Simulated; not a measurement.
TiPbO3 in space group P4mm (No. 99; Ti on 1b, Pb on 1a, O on 1b, O on 2c), plane-wave PAW PBEsol, all energies at zero smearing, with the estimated change up to a 700 eV cutoff added, with one set of potentials and settings (totals compare only within such a set). Cell of 5 atoms (1 Ti, 1 Pb, 3 O): -15915.614 eV.

```tsv
element	reference phase	E (eV/atom)
Ti	P6/mmm, 3 atoms in the cell	-2473.9117
Pb	Fm-3m, 1 atoms in the cell	-11754.9486
O	C2/m, 4 atoms in the cell, spin-polarised	-558.3554
```

Formation energy per atom, worked out: (-15915.614 − 1×(-2473.9117) − 1×(-11754.9486) − 3×(-558.3554))/5 = -2.338 eV/atom (-226 kJ per mol of atoms), at 0 K, without zero-point energy or fitted corrections.

Measured, for comparison: ΔH_f (eV/atom) -2.48 [room temperature; 298 K; as given in arXiv:1811.08952] against -2.34. The calculation is for a static lattice.

The cell was relaxed with PBEsol under the symmetry of its start. The run is not spin-polarised. The references are the lowest solids computed at this level, not always the standard phases (solids in place of the gases). Spin–orbit coupling is left out wherever it is not named.

Potentials: the later of the program's two PAW sets.
